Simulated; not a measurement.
# NH3O (triplet): correlated methods under varied settings at distance O1–H3 along a hydrogen transfer = 1.035 Å

Aim: run NH3O (triplet) at one geometry under a spread of methods and options, and see what each costs and gives.

Method: the settings change from run to run; program: unnamed code, Gaussian basis.

5 further runs of the same task are left out: 5 that didn't finish.

### Step 1. The geometry

The geometry derives from fragments relaxed apart (PBE0/def2-TZVP) and kept rigid, so it is no stationary point. A hydrogen atom is moved between rigid fragments.

5 atoms, charge 0, spin multiplicity 3.

Atoms are counted from 1 here; the program's logs count them from 0.

Bond lengths: O1–H2 0.960 Å, O1–H3 1.035 Å, H3–N4 1.229 Å, N4–H5 1.040 Å. Angles: H2–O1–H3 105.1°, O1–H3–N4 180.0°, H3–N4–H5 105.0°.

### Step 2. CASSCF(4,3)/cc-pVDZ

Contents of in.yaml:

```yaml
crystal:
  periodic: [false, false, false]
  atoms:
    - {symbol: O, position_ang: [-1.061350, 0.002370, 0.000000]}
    - {symbol: H, position_ang: [-1.310659, 0.928945, 0.000000]}
    - {symbol: H, position_ang: [-0.026350, 0.002370, 0.000000]}
    - {symbol: N, position_ang: [1.202650, 0.002370, 0.000000]}
    - {symbol: H, position_ang: [1.471732, -1.001857, 0.000000]}
basis:
  gaussian: {orbitals: cc-pVDZ}
magnetization: {spin_polarized: false, initial_magnetization: 2}
correlation: {active_space: {window: {electrons: 4, orbitals: 3}}}
```

Run with:

```bash
dft run in.yaml --threads 1 --pin off --events-out ev --progress --plain --max-ram 2393MiB
```

Output:

```text
Functional definition: HF
  name "HF"
  cite "Fock, Z. Phys. 61, 126 (1930) doi:10.1007/BF01340294"
  parent pbe
  exchange = exact_x
  correlation = 0
397 factors; integrals over basis functions are off by at most 1.4e-3 eV
mean field evaluation 1: about -3560.6535 eV, gradient 3.1e1 eV
mean field evaluation 2: about -3560.6805 eV, gradient 3.1e1 eV
mean field evaluation 4: about -3562.7240 eV, gradient 4.5e0 eV
mean field evaluation 8: about -3562.8186 eV, gradient 5.4e-1 eV
mean field -3562.82059837 eV, -130.9312420237 hartree, gradient 9.1e-6 eV, S^2 2.000000; 0 other end points of the search recorded, 0 dependent functions left out
reference -3562.82059837 eV, -130.9312420237 hartree; 10, 8 occupied and 33, 35 virtual orbitals, 397 factors
state -3562.82059837 eV, -130.9312420237 hartree
Total energy: -3562.82059837 eV, -130.9312420237 hartree
```

Run time: 0.39 s. Hardware: 1 thread of Arm Neoverse V1, shared host.

From the report: 9 determinants; active occupations 2.00, 1.00, 1.00. With so small a space the active step adds no correlation: the energy is the mean field's.

### Step 3. BCCD on ROHF/6-31G

in.yaml: that of step 2 with these lines changed.

```diff
@@ -9,4 +9,6 @@
 basis:
-  gaussian: {orbitals: cc-pVDZ}
+  gaussian: {orbitals: 6-31G}
 magnetization: {spin_polarized: false, initial_magnetization: 2}
-correlation: {active_space: {window: {electrons: 4, orbitals: 3}}}
+hamiltonian: {pseudopotentials: {relativity: scalar}}
+correlation: {method: bccd, electrons: all}
+output: {forces: true}
```

The command is unchanged.

Output, shortened:

```text
Functional definition: HF
  name "HF"
  cite "Fock, Z. Phys. 61, 126 (1930) doi:10.1007/BF01340294"
  parent pbe
[...]
303 factors; integrals over basis functions are off by at most 3.0e-4 eV
[...]
mean field -3563.21231004 eV, -130.9456371618 hartree, gradient 1.5e-6 eV, S^2 2.000000; 2 other end points of the search recorded, 0 dependent functions left out
determinant -3563.21231004 eV, -130.9456371618 hartree, with singles and doubles -3569.28849406 eV, -131.1689328060 hartree
determinant -3560.56255975 eV, -130.8482606348 hartree, with singles and doubles -3566.09305826 eV, -131.0515027063 hartree
determinant -3559.72825534 eV, -130.8176005131 hartree, with singles and doubles -3566.00861408 eV, -131.0483994400 hartree
reference -3563.21231004 eV, -130.9456371618 hartree; 10, 8 occupied and 14, 16 virtual orbitals, 303 factors
second order -5.41032454 eV of doubles, -0.10643846 eV of singles
cycle   1  -6.06486614 eV  change    1.1e-2 eV  update   1.3e-2
[...]
cycle  13  -6.06197578 eV  change   -2.8e-7 eV  update   1.5e-6
[...]
Total energy: -3569.27428581 eV, -131.1684106626 hartree
Relativity: scalar
Atom 0 at    -1.061350     0.002370     0.000000 Å, force    -1.099225    -1.131788     0.000000 eV/Å
Atom 1 at    -1.310659     0.928945     0.000000 Å, force    -0.444216     1.014414    -0.000000 eV/Å
Atom 2 at    -0.026350     0.002370     0.000000 Å, force    -2.446532     0.426641    -0.000000 eV/Å
Atom 3 at     1.202650     0.002370     0.000000 Å, force     3.758552     0.183114     0.000000 eV/Å
Atom 4 at     1.471732    -1.001857     0.000000 Å, force     0.231422    -0.492381     0.000000 eV/Å
Dipole moment:     0.414704     0.021316    -0.000000 e Å
```

Wall time 1.7 s (1 thread of Arm Neoverse V1, shared host).

From the report: correlation -6.0620 eV; largest double amplitude 0.05.

### Step 4. MRCISD+Q(relaxed)(8,5)/6-31G

in.yaml: that of step 3 with these lines changed.

```diff
@@ -11,4 +11,2 @@
 magnetization: {spin_polarized: false, initial_magnetization: 2}
-hamiltonian: {pseudopotentials: {relativity: scalar}}
-correlation: {method: bccd, electrons: all}
-output: {forces: true}
+correlation: {method: fic_mrcisd_q_relaxed, electrons: all, active_space: {window: {electrons: 8, orbitals: 5}, states: [{multiplicity: 3, weights: [0.5, 1, 0.5]}], root: 1}}
```

The command is unchanged.

Output, shortened:

```text
Functional definition: HF
  name "HF"
  cite "Fock, Z. Phys. 61, 126 (1930) doi:10.1007/BF01340294"
  parent pbe
[...]
498 factors; integrals over basis functions are off by at most 1.0e-7 eV
[...]
mean field -3561.13174308 eV, -130.8691777363 hartree, gradient 1.5e-6 eV, S^2 2.000000; 0 other end points of the search recorded, 0 dependent functions left out
reference -3561.13174308 eV, -130.8691777363 hartree; 10, 8 occupied and 14, 16 virtual orbitals, 498 factors
state -3559.54296660 eV, -130.8107912778 hartree
state -3558.41624020 eV, -130.7693848460 hartree
state -3557.42337061 eV, -130.7328975619 hartree
contracted CI cycle   1: correlation 0.00000000 eV, 0.0000000000 hartree, residual 2.40e1 eV
contracted CI cycle   2: correlation -5.97048026 eV, -0.2194111026 hartree, residual 5.78e0 eV
contracted CI cycle   3: correlation -6.59566706 eV, -0.2423862939 hartree, residual 2.53e0 eV
[...]
contracted CI cycle   7: correlation -5.85404064 eV, -0.2151320255 hartree, residual 5.20e-2 eV
contracted CI cycle   8: correlation -5.85408905 eV, -0.2151338044 hartree, residual 1.92e-2 eV
contracted CI cycle   9: correlation -5.85409525 eV, -0.2151340325 hartree, residual 7.89e-3 eV
contracted CI cycle  10: correlation -5.85409643 eV, -0.2151340756 hartree, residual 3.72e-3 eV
contracted CI cycle  11: correlation -5.85409665 eV, -0.2151340839 hartree, residual 1.42e-3 eV
state -3557.54390207 eV, -130.7373270113 hartree; corrected -3563.86219880 eV, -130.9695201334 hartree
state -3561.03998752 eV, -130.8658057817 hartree; corrected -3567.20057029 eV, -131.0922030228 hartree
state -3557.60314270 eV, -130.7395040641 hartree; corrected -3563.87283774 eV, -130.9699111071 hartree
state -3557.54390207 eV, -130.7373270113 hartree; corrected -3563.86219880 eV, -130.9695201334 hartree
WARN: the results are in doubt because another end's mean lies 0.002 eV lower, and its corrected mean 0.133 eV higher
Total energy: -3563.87283774 eV, -130.9699111071 hartree
In doubt: another end's mean lies 0.002 eV lower, and its corrected mean 0.133 eV higher
```

It took 3.1 s on 1 thread of Arm Neoverse V1, shared host.

From the report: 12 determinants; active occupations (of the averaged states) 2.00, 2.00, 1.50, 1.25, 1.25. The program marks this result as in doubt; its last lines say why.

### Step 5. BCCD(T) on ROHF/cc-pVDZ

in.yaml: that of step 4 with these lines changed.

```diff
@@ -9,4 +9,6 @@
 basis:
-  gaussian: {orbitals: 6-31G}
+  gaussian: {orbitals: cc-pVDZ}
 magnetization: {spin_polarized: false, initial_magnetization: 2}
-correlation: {method: fic_mrcisd_q_relaxed, electrons: all, active_space: {window: {electrons: 8, orbitals: 5}, states: [{multiplicity: 3, weights: [0.5, 1, 0.5]}], root: 1}}
+correlation: {method: bccd_t, electrons: outside_noble_gas}
+accuracy: high
+output: {forces: true}
```

The command is unchanged.

Output, shortened:

```text
Functional definition: HF
  name "HF"
  cite "Fock, Z. Phys. 61, 126 (1930) doi:10.1007/BF01340294"
  parent pbe
[...]
880 factors; integrals over basis functions are off by at most 3.4e-9 eV
[...]
mean field -3562.82064122 eV, -130.9312435984 hartree, gradient 1.6e-8 eV, S^2 2.000000; 1 other end points of the search recorded, 0 dependent functions left out
[...]
determinant -3562.82064122 eV, -130.9312435984 hartree, with singles and doubles -3572.62270312 eV, -131.2914627289 hartree
determinant -3560.20189008 eV, -130.8350062688 hartree, with singles and doubles -3569.53351289 eV, -131.1779370820 hartree
2 core orbitals not correlated: weight in the atoms' cores, before any rotation towards them, 1.000 or more for the frozen orbitals, at most 0.000 for the correlated occupied ones
reference -3562.82064122 eV, -130.9312435984 hartree; 8, 6 occupied and 33, 35 virtual orbitals, 880 factors
second order -8.89045649 eV of doubles, -0.15398215 eV of singles
cycle   1  -9.79380520 eV  change    8.3e-3 eV  update   1.2e-2
[...]
cycle  24  -9.79264378 eV  change   1.0e-10 eV  update  6.9e-10
perturbative correction -0.20207131 eV, -0.0074259837 hartree
[...]
Total energy: -3572.81535632 eV, -131.2985426035 hartree
Atom 0 at    -1.061350     0.002370     0.000000 Å, force    -1.091661    -1.151502     0.000000 eV/Å
Atom 1 at    -1.310659     0.928945     0.000000 Å, force     0.292046     0.553669    -0.000000 eV/Å
Atom 2 at    -0.026350     0.002370     0.000000 Å, force    -2.639054     0.642498     0.000000 eV/Å
Atom 3 at     1.202650     0.002370     0.000000 Å, force     3.474276     0.399323    -0.000000 eV/Å
Atom 4 at     1.471732    -1.001857     0.000000 Å, force    -0.035608    -0.443988     0.000000 eV/Å
Dipole moment:     0.339098     0.006185     0.000000 e Å
```

Wall time 17 s (1 thread of Arm Neoverse V1, shared host); peak memory 0.33 GiB.

From the report: correlation -9.9947 eV; largest double amplitude 0.04.

### Step 6. The runs in one table

Where basis and cores are those of an earlier UCCSDT(Q)/cc-pVDZ run (-3572.8565 eV), and the state is the same kind, the miss against it is given. † marks a result that the program doubts.

| level | correlated | functions | energy (eV) | from UCCSDT(Q) (meV) | time |
| --- | --- | --- | --- | --- | --- |
| CASSCF(4,3)/cc-pVDZ |  | 43 | -3562.8206 | 10035.9 | 0.39 s |
| BCCD on ROHF/6-31G (relativity set) | all | 24 | -3569.2743 |  | 1.7 s |
| MRCISD+Q(relaxed)(8,5)/6-31G (excited root 1 of an average) † | all | 24 | -3563.8728 |  | 3.1 s |
| BCCD(T) on ROHF/cc-pVDZ | outside noble gas | 43 | -3572.8154 | 41.1 | 17 s |

### Step 7. Results

```
quantity                          value
    runs                              4
quickest    CASSCF(4,3)/cc-pVDZ, 0.39 s
 slowest  BCCD(T) on ROHF/cc-pVDZ, 17 s
```

In words: Total energies in different bases, with other cores or another treatment of relativity can't be set against each other. BCCD(T) on ROHF/cc-pVDZ took 42 times as long as CASSCF(4,3)/cc-pVDZ; the jobs differ in more than the method. Hartree-Fock, CASSCF and CASCI lack dynamic correlation by design.
